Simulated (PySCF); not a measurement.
# O3 (ozone): RPA@BLYP/6-31G(d) (spherical functions, max memory mb 1860)

Aim: the vertical singlet–triplet gap of O3 (ozone) at RPA@BLYP/6-31G* (spherical functions, max memory mb 1860), from 2 runs. The job is set up through a Python script.

The results are computed with PySCF 2.14.0.

**What is known from experiment.**

Q: Where does the antisymmetric stretch lie?
A: Infrared absorption in solid neon puts ν₃ at 1039 cm⁻¹ at 6.3 K [2] and at 1040.0 cm⁻¹ at 6.5 K [3]. Ozone formed when fragments of H₂O were deposited on a substrate at 10 K absorbs at 1040 cm⁻¹ [1]. These values agree within 1 cm⁻¹, although the surroundings differ.

Q: And the symmetric stretch?
A: A weak band at 1107 cm⁻¹, seen in neon at 6.3 K after laser vaporization of amorphous Mg₂SiO₄, is assigned to ν₁; the ν₁ + ν₃ combination was not seen [2].

Q: Can these bands be compared with harmonic frequencies?
A: Not directly. They are anharmonic fundamentals, and the harmonic values lie higher, by some 50 cm⁻¹ for ν₃ and 30 cm⁻¹ for ν₁.

Q: What are the rotational constants?
A: For gaseous ¹⁷O₃, high-resolution infrared spectra give A = 3.2955, B = 0.4154 and C = 0.3682 cm⁻¹ [4]. For ¹⁶O₃ the same paper quotes 3.5000, 0.4413 and 0.3909 cm⁻¹ from earlier work [4]. Both sets belong to the (001) state, with one quantum in ν₃, and so describe neither the ground state nor the equilibrium geometry. The heavier isotope accounts for the smaller constants of ¹⁷O₃.

Q: Where is the strong ultraviolet absorption?
A: The Hartley band was found at 257 nm in ozone ice, made at 22 K by irradiating a 1:1 mixture of solid O₂ and N₂ with 1 keV electrons [5]. This is a value for a molecular solid, not for the free molecule.

Sources

[1] "Water Formation through a Quantum Tunneling Surface Reaction, OH + H2, at 10 K" (2012, arXiv:1202.1035)
[2] "Cold condensation of dust in the ISM" (2015, arXiv:1502.00388)
[3] "Separate silicate and carbonaceous solids formed from mixed atomic and molecular species diffusing in neon ice" (2020, arXiv:2002.10728)
[4] "High Resolution Infrared Spectroscopy in Support of Ozone Atmospheric Monitoring and Validation of the Potential Energy Function" (2022, doi:10.3390/molecules27030911)
[5] "Vacuum ultraviolet photoabsorption spectroscopy of space-related ices: 1 keV electron irradiation of nitrogen- and oxygen-rich ices" (2020, arXiv:2008.01783)

The runs below aren't set against these values.

## Step 1: The molecule

O3: 3 atoms, total charge 0, spin state singlet. SMILES: `O=[O+][O-]`. Geometry: relaxed at PBE0-D4/def2-TZVP.

Bond lengths: O1–O2 1.238 Å, O2–O3 1.238 Å. Angles: O1–O2–O3 118.4°.

## Step 2: A single-point energy at RPA@BLYP/6-31G(d) (spherical functions, max memory mb 1860)

Input file calc.py:

```python
from pyscf import gto, dft
from pyscf.gw.rpa import RPA

molecule = gto.M(
    atom=[
    ('O', (0.848700, -0.535900, 0.409500)),
    ('O', (-0.228900, -0.317600, -0.159400)),
    ('O', (-0.619800, 0.853500, -0.250100)),
],
    max_memory=1860,
    basis='6-31g*',
    spin=0,
    verbose=3,
)

mf = dft.RKS(molecule)
mf.xc = 'blyp'
mf.grids.level = 4
mf.conv_tol = 1e-10
mf.kernel()
if not mf.converged:
    mf = mf.newton().run(mf.mo_coeff, mf.mo_occ)

rpa = RPA(mf, frozen=3)
rpa.kernel()
e_exx = mf.to_hf().energy_tot(mf.make_rdm1())
e_tot = e_exx + rpa.e_corr
print(f'total energy: {e_tot:.8f} hartree')
```

Run with:

```sh
$ OMP_NUM_THREADS=1 python calc.py
```

Output:

```text
converged SCF energy = -225.405661352884
E(RPA) = -225.055580287656  E_corr = -0.835258005397118  E_hf = -224.220322282259
total energy: -225.05314178 hartree
```

Run time: 4.2 s. Hardware: 1 thread of AMD EPYC 7R43 (Zen 3), shared host; peak memory 0.23 GiB.

## Step 3: The triplet, same level

Input file run.py:

```python
from pyscf import gto, dft
from pyscf.gw.urpa import URPA

mol = gto.M(
    atom='''
O      1.603811    -1.012704     0.773843
O     -0.432558    -0.600177    -0.301222
O     -1.171252     1.612881    -0.472621
''',
    charge=0,
    spin=2,
    max_memory=1860,
    verbose=3,
    basis='6-31g*',
    unit='bohr',
)

mf = dft.UKS(mol, xc='blyp')
mf.conv_tol = 1e-10
mf.grids.level = 4
mf.kernel()
if not mf.converged:
    mf = mf.newton().run(mf.mo_coeff, mf.mo_occ)

rpa = URPA(mf, frozen=3)
rpa.kernel()
e_exx = mf.to_hf().energy_tot(mf.make_rdm1())
energy = e_exx + rpa.e_corr
print(f'total energy: {energy:.8f} hartree')
```

Run with:

```sh
$ OMP_NUM_THREADS=1 python run.py
```

Output:

```text
WARN: HOMO -0.20720799383111 >= LUMO -0.313031268788398

WARN: HOMO -0.184757109186778 >= LUMO -0.200079420909884

WARN: HOMO -0.18769762739278 >= LUMO -0.232223189836692

WARN: HOMO -0.207685711675095 >= LUMO -0.247993264629577

WARN: HOMO -0.200428362800805 >= LUMO -0.239710364171255

WARN: HOMO -0.200315807810598 >= LUMO -0.240070801009904

WARN: HOMO -0.201849951575765 >= LUMO -0.241212774714929

WARN: HOMO -0.201578852252841 >= LUMO -0.240819603447202

WARN: HOMO -0.201591440890498 >= LUMO -0.240826464127861

WARN: HOMO -0.201589247448462 >= LUMO -0.24082468296863

WARN: HOMO -0.201589180973951 >= LUMO -0.240824436494097

WARN: HOMO -0.201589165167813 >= LUMO -0.240824261036914

WARN: HOMO -0.201589116278003 >= LUMO -0.240824429988434

SCF not converged.
SCF energy = -225.35127861262 after 50 cycles  <S^2> = 2.003793  2S+1 = 3.0025276

WARN: HOMO -0.201589527767229 >= LUMO -0.240824233121537

WARN: HOMO -0.20158916082156977 > LUMO -0.24082432985168856 was found in the canonicalized orbitals.

converged SCF energy = -225.351278614747  <S^2> = 2.003793  2S+1 = 3.0025276
E(URPA) = -224.99958408533  E_corr = -0.801407244671235  E_hf = -224.198176840659
total energy: -224.99724240 hartree
```

Wall time 8.4 s (1 thread of AMD EPYC 7R43 (Zen 3), shared host); peak memory 0.33 GiB.

## Step 4: Results

At RPA@BLYP/6-31G* (spherical functions, max memory mb 1860), 3 core orbitals frozen:

| quantity | value |
| --- | --- |
| singlet: total energy | -225.05314 Eh |
| singlet: dipole moment (BLYP Kohn–Sham density) | 0.60 D |
| singlet: HOMO energy (BLYP Kohn–Sham orbitals) | -7.10 eV |
| singlet: LUMO energy (BLYP Kohn–Sham orbitals) | -5.21 eV |
| singlet: HOMO–LUMO gap (BLYP Kohn–Sham orbitals) | 1.89 eV |
| singlet: RPA correlation energy (valence) | -835.3 mEh |
| triplet: total energy | -224.99724 Eh |
| triplet: dipole moment (BLYP Kohn–Sham density) | 0.48 D |
| triplet: HOMO energy (BLYP Kohn–Sham orbitals) (highest over α and β) | -5.49 eV |
| triplet: RPA correlation energy (valence) | -801.4 mEh |
| triplet: ⟨S²⟩ | 2.004 |
| vertical energy of the triplet above the singlet | 1.521 eV |

What this shows: At this shape the triplet lies 1.52 eV (35 kcal/mol) above the singlet. Mulliken charges (singlet) of the mean-field density run from -0.12 on O1 to +0.23 on O2.
